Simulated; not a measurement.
**AlH₄ (doublet): from Hartree-Fock to the top rungs at distance Al1–H4 along a hydrogen transfer = 1.586 Å, cc-pVDZ**

How much of the correlation energy of AlH₄ (doublet) does each wave-function method recover here?

Computed with an electronic-structure code, Gaussian basis. Level: cc-pVDZ, core rule «outside noble gas», up to 5 orbitals frozen.

The runs, in order: UHF; CCSD(T) on ROHF; CCSD(T) on UHF; BCCD(T) on ROHF; CISD; CCSDT(Q) on ROHF; CCSDT(Q) on UHF; CCSDTQ on ROHF; CCSDTQ on UHF; CASSCF and MRCISD+Q, 3 electrons in 3 orbitals; CASSCF and NEVPT2, 3 electrons in 3 orbitals; Full CI.

8 further runs of the same task are left out: 8 for a known fault of the program.

### Step 1. What is computed

The geometry derives from fragments relaxed apart (PBE0/def2-TZVP) and kept rigid, so it is no stationary point. A hydrogen atom is moved between rigid fragments.

5 atoms, charge 0, spin multiplicity 2.

Atoms are counted from 1 here; the program's logs count them from 0.

Bond lengths: Al1–H2 1.586 Å, Al1–H3 1.586 Å, Al1–H4 1.586 Å. Angles: H2–Al1–H3 120.0°, H2–Al1–H4 120.0°, H3–Al1–H4 120.0°.

In the tables R marks a restricted open-shell determinant and U an unrestricted one; 'pair' is the active space of 3 electrons in 3 orbitals; energies count from the table's Hartree-Fock row.

### Step 2. UHF

Contents of in.yaml:

```yaml
crystal:
  periodic: [false, false, false]
  atoms:
    - {symbol: Al, position_ang: [-0.085736, 0.000000, 0.000000]}
    - {symbol: H, position_ang: [-0.878659, 1.373384, 0.000000]}
    - {symbol: H, position_ang: [-0.878659, -1.373384, 0.000000]}
    - {symbol: H, position_ang: [1.500112, 0.000000, 0.000000]}
    - {symbol: H, position_ang: [2.552264, 0.000000, 0.000000]}
basis:
  gaussian: {orbitals: cc-pVDZ}
magnetization: {spin_polarized: true, initial_magnetization: 1}
hamiltonian: {xc: hf}
output: {orbitals: {seedname: orbitals}}
```

Started as:

```console
> dft run in.yaml --threads 1 --pin off --events-out ev --progress --plain --max-ram 2816MiB --backend cpu
```

Output:

```text
Functional definition: HF
  name "HF"
  cite "Fock, Z. Phys. 61, 126 (1930) doi:10.1007/BF01340294"
  parent pbe
  exchange = exact_x
  correlation = 0
352 factors; integrals over basis functions are off by at most 1.0e-3 eV
mean field evaluation 1: about -6641.5658 eV, gradient 7.2e0 eV
mean field evaluation 2: about -6641.5840 eV, gradient 7.2e0 eV
mean field evaluation 4: about -6642.4233 eV, gradient 1.2e0 eV
mean field evaluation 8: about -6642.4630 eV, gradient 7.6e-4 eV
mean field -6642.46302843 eV, -244.1060138718 hartree, gradient 1.7e-5 eV, S^2 0.767990; 0 other end points of the search recorded, 0 dependent functions left out
reference -6642.46302843 eV, -244.1060138718 hartree; 9, 8 occupied and 29, 30 virtual orbitals, 352 factors
Total energy: -6642.46302843 eV, -244.1060138718 hartree
```

Run time: 0.22 s. Hardware: 1 thread of AMD EPYC 7R13, shared host.

From the report: ⟨S²⟩ of the determinant 0.768 (pure doublet: 0.75).

### Step 3. CCSD(T) on ROHF

Changes to in.yaml since step 2:

```diff
@@ -10,4 +10,3 @@
   gaussian: {orbitals: cc-pVDZ}
-magnetization: {spin_polarized: true, initial_magnetization: 1}
-hamiltonian: {xc: hf}
-output: {orbitals: {seedname: orbitals}}
+magnetization: {spin_polarized: false, initial_magnetization: 1}
+correlation: {method: ccsd_t, electrons: outside_noble_gas}
```

Same command.

Output, shortened:

```text
Functional definition: HF
  name "HF"
  cite "Fock, Z. Phys. 61, 126 (1930) doi:10.1007/BF01340294"
  parent pbe
[...]
352 factors; integrals over basis functions are off by at most 1.0e-3 eV
[...]
mean field -6642.32439385 eV, -244.1009191447 hartree, gradient 3.9e-6 eV, S^2 0.750000; 1 other end points of the search recorded, 0 dependent functions left out
determinant -6642.32439385 eV, -244.1009191447 hartree, with singles and doubles -6645.55281862 eV, -244.2195615667 hartree
determinant -6640.29599045 eV, -244.0263766948 hartree, with singles and doubles -6643.93470732 eV, -244.1600970732 hartree
5 core orbitals not correlated: weight in the atoms' cores, before any rotation towards them, 1.000 or more for the frozen orbitals, at most 0.000 for the correlated occupied ones
reference -6642.32439385 eV, -244.1009191447 hartree; 4, 3 occupied and 29, 30 virtual orbitals, 352 factors
second order -2.39530203 eV of doubles, -0.07504472 eV of singles
cycle   1  -3.22850173 eV  change   -7.7e-5 eV  update   3.8e-4
[...]
cycle   7  -3.22863188 eV  change   -2.9e-6 eV  update   1.2e-6
perturbative correction -0.04509756 eV, -0.0016573049 hartree
Total energy: -6645.59812329 eV, -244.2212264826 hartree
```

Run time: 0.79 s. Hardware: 1 thread of AMD EPYC 7R13, shared host.

From the report: correlation -3.2737 eV; T1 0.026; largest double amplitude 0.03.

### Step 4. CCSD(T) on UHF

Changes to in.yaml since step 3:

```diff
@@ -10,3 +10,3 @@
   gaussian: {orbitals: cc-pVDZ}
-magnetization: {spin_polarized: false, initial_magnetization: 1}
+magnetization: {spin_polarized: true, initial_magnetization: 1}
 correlation: {method: ccsd_t, electrons: outside_noble_gas}
```

Launched as before.

Output, shortened:

```text
Functional definition: HF
  name "HF"
  cite "Fock, Z. Phys. 61, 126 (1930) doi:10.1007/BF01340294"
  parent pbe
[...]
352 factors; integrals over basis functions are off by at most 1.0e-3 eV
[...]
mean field -6642.46302843 eV, -244.1060138718 hartree, gradient 8.5e-6 eV, S^2 0.767990; 1 other end points of the search recorded, 0 dependent functions left out
determinant -6642.46302843 eV, -244.1060138718 hartree, with singles and doubles -6645.55498566 eV, -244.2196412041 hartree
determinant -6640.39384647 eV, -244.0299728373 hartree, with singles and doubles -6643.93669668 eV, -244.1601701808 hartree
5 core orbitals not correlated: weight in the atoms' cores, before any rotation towards them, 1.000 or more for the frozen orbitals, at most 0.000 for the correlated occupied ones
reference -6642.46302843 eV, -244.1060138718 hartree; 4, 3 occupied and 29, 30 virtual orbitals, 352 factors
second order -2.33395451 eV of doubles, -0.00000000 eV of singles
cycle   1  -3.09203780 eV  change   -8.1e-5 eV  update   4.5e-4
[...]
cycle   7  -3.09219637 eV  change   -2.9e-6 eV  update   9.3e-7
perturbative correction -0.04295838 eV, -0.0015786914 hartree
Total energy: -6645.59818318 eV, -244.2212286838 hartree
```

Wall time 1.2 s (1 thread of AMD EPYC 7R13, shared host).

From the report: ⟨S²⟩ of the determinant 0.768 (pure doublet: 0.75); correlation -3.1352 eV; T1 0.016; largest double amplitude 0.03.

### Step 5. BCCD(T) on ROHF

Changes to in.yaml since step 4:

```diff
@@ -10,3 +10,3 @@
   gaussian: {orbitals: cc-pVDZ}
-magnetization: {spin_polarized: true, initial_magnetization: 1}
-correlation: {method: ccsd_t, electrons: outside_noble_gas}
+magnetization: {spin_polarized: false, initial_magnetization: 1}
+correlation: {method: bccd_t, electrons: outside_noble_gas}
```

Same command.

Output, shortened:

```text
Functional definition: HF
  name "HF"
  cite "Fock, Z. Phys. 61, 126 (1930) doi:10.1007/BF01340294"
  parent pbe
[...]
352 factors; integrals over basis functions are off by at most 1.0e-3 eV
[...]
mean field -6642.32439385 eV, -244.1009191447 hartree, gradient 3.9e-6 eV, S^2 0.750000; 1 other end points of the search recorded, 0 dependent functions left out
determinant -6642.32439385 eV, -244.1009191447 hartree, with singles and doubles -6645.55281862 eV, -244.2195615667 hartree
determinant -6640.29599045 eV, -244.0263766948 hartree, with singles and doubles -6643.93470732 eV, -244.1600970732 hartree
5 core orbitals not correlated: weight in the atoms' cores, before any rotation towards them, 1.000 or more for the frozen orbitals, at most 0.000 for the correlated occupied ones
reference -6642.32439385 eV, -244.1009191447 hartree; 4, 3 occupied and 29, 30 virtual orbitals, 352 factors
second order -2.39530203 eV of doubles, -0.07504472 eV of singles
cycle   1  -3.23180079 eV  change   -3.4e-3 eV  update   3.7e-3
[...]
cycle   8  -3.22947120 eV  change   -2.0e-6 eV  update   3.3e-6
perturbative correction -0.04481627 eV, -0.0016469677 hartree
Total energy: -6645.59868132 eV, -244.2212469900 hartree
```

Wall time 0.97 s (1 thread of AMD EPYC 7R13, shared host).

From the report: correlation -3.2743 eV; largest double amplitude 0.03.

### Step 6. CISD

Changes to in.yaml since step 5:

```diff
@@ -11,2 +11,2 @@
 magnetization: {spin_polarized: false, initial_magnetization: 1}
-correlation: {method: bccd_t, electrons: outside_noble_gas}
+correlation: {active_space: {ras: {orbitals: [3, 1, 29], electrons: 7, max_holes: 2, max_particles: 2}, fixed_orbitals: true}}
```

Same command.

Output:

```text
Functional definition: HF
  name "HF"
  cite "Fock, Z. Phys. 61, 126 (1930) doi:10.1007/BF01340294"
  parent pbe
  exchange = exact_x
  correlation = 0
352 factors; integrals over basis functions are off by at most 1.0e-3 eV
mean field evaluation 1: about -6641.5456 eV, gradient 8.2e0 eV
mean field evaluation 2: about -6641.5638 eV, gradient 8.3e0 eV
mean field evaluation 4: about -6642.2935 eV, gradient 9.6e-1 eV
mean field evaluation 8: about -6642.3236 eV, gradient 1.5e-1 eV
mean field -6642.32439385 eV, -244.1009191447 hartree, gradient 3.9e-6 eV, S^2 0.750000; 0 other end points of the search recorded, 0 dependent functions left out
reference -6642.32439385 eV, -244.1009191447 hartree; 9, 8 occupied and 29, 30 virtual orbitals, 352 factors
state -6645.42171064 eV, -244.2147434376 hartree
Total energy: -6645.42171064 eV, -244.2147434376 hartree
```

Run time: 0.93 s. Hardware: 1 thread of AMD EPYC 7R13, shared host.

From the report: 6,194 determinants.

### Step 7. CCSDT(Q) on ROHF

Changes to in.yaml since step 6:

```diff
@@ -11,2 +11,2 @@
 magnetization: {spin_polarized: false, initial_magnetization: 1}
-correlation: {active_space: {ras: {orbitals: [3, 1, 29], electrons: 7, max_holes: 2, max_particles: 2}, fixed_orbitals: true}}
+correlation: {method: ccsdt_q, electrons: outside_noble_gas}
```

The command is unchanged.

Output, shortened:

```text
Functional definition: HF
  name "HF"
  cite "Fock, Z. Phys. 61, 126 (1930) doi:10.1007/BF01340294"
  parent pbe
[...]
676 factors; integrals over basis functions are off by at most 2.3e-7 eV
[...]
mean field -6642.32444452 eV, -244.1009210069 hartree, gradient 4.0e-6 eV, S^2 0.750000; 1 other end points of the search recorded, 0 dependent functions left out
determinant -6642.32444452 eV, -244.1009210069 hartree, with singles and doubles -6645.55286859 eV, -244.2195634032 hartree
determinant -6640.29604013 eV, -244.0263785203 hartree, with singles and doubles -6643.93475458 eV, -244.1600988100 hartree
5 core orbitals not correlated: weight in the atoms' cores, before any rotation towards them, 1.000 or more for the frozen orbitals, at most 0.000 for the correlated occupied ones
reference -6642.32444452 eV, -244.1009210069 hartree; 4, 3 occupied and 29, 30 virtual orbitals, 676 factors
second order -2.39534946 eV of doubles, -0.07504502 eV of singles
cycle   1  -3.00392686 eV  change   -5.3e-1 eV  update   5.9e-2
[...]
cycle  15  -3.28927458 eV  change    5.4e-7 eV  update   2.6e-7
perturbative correction -0.00116364 eV, -0.0000427629 hartree
Total energy: -6645.61488274 eV, -244.2218423811 hartree
```

Wall time 5.5 s (1 thread of AMD EPYC 7R13, shared host).

From the report: correlation -3.2904 eV; T1 0.027; largest double amplitude 0.04.

### Step 8. CCSDT(Q) on UHF

Changes to in.yaml since step 7:

```diff
@@ -10,3 +10,3 @@
   gaussian: {orbitals: cc-pVDZ}
-magnetization: {spin_polarized: false, initial_magnetization: 1}
+magnetization: {spin_polarized: true, initial_magnetization: 1}
 correlation: {method: ccsdt_q, electrons: outside_noble_gas}
```

Launched as before.

Output, shortened:

```text
Functional definition: HF
  name "HF"
  cite "Fock, Z. Phys. 61, 126 (1930) doi:10.1007/BF01340294"
  parent pbe
[...]
676 factors; integrals over basis functions are off by at most 2.3e-7 eV
[...]
mean field -6642.46307979 eV, -244.1060157592 hartree, gradient 8.7e-6 eV, S^2 0.767990; 1 other end points of the search recorded, 0 dependent functions left out
determinant -6642.46307979 eV, -244.1060157592 hartree, with singles and doubles -6645.55503569 eV, -244.2196430428 hartree
determinant -6640.39389682 eV, -244.0299746874 hartree, with singles and doubles -6643.93674401 eV, -244.1601719205 hartree
5 core orbitals not correlated: weight in the atoms' cores, before any rotation towards them, 1.000 or more for the frozen orbitals, at most 0.000 for the correlated occupied ones
reference -6642.46307979 eV, -244.1060157592 hartree; 4, 3 occupied and 29, 30 virtual orbitals, 676 factors
second order -2.33400063 eV of doubles, -0.00000000 eV of singles
cycle   1  -2.85963323 eV  change   -5.3e-1 eV  update   5.8e-2
[...]
cycle  15  -3.15083414 eV  change    5.7e-7 eV  update   2.8e-7
perturbative correction -0.00112399 eV, -0.0000413059 hartree
Total energy: -6645.61503792 eV, -244.2218480840 hartree
```

Wall time 8 s (1 thread of AMD EPYC 7R13, shared host).

From the report: ⟨S²⟩ of the determinant 0.768 (pure doublet: 0.75); correlation -3.1520 eV; T1 0.017; largest double amplitude 0.03.

(Continued in part 2 of 2.)
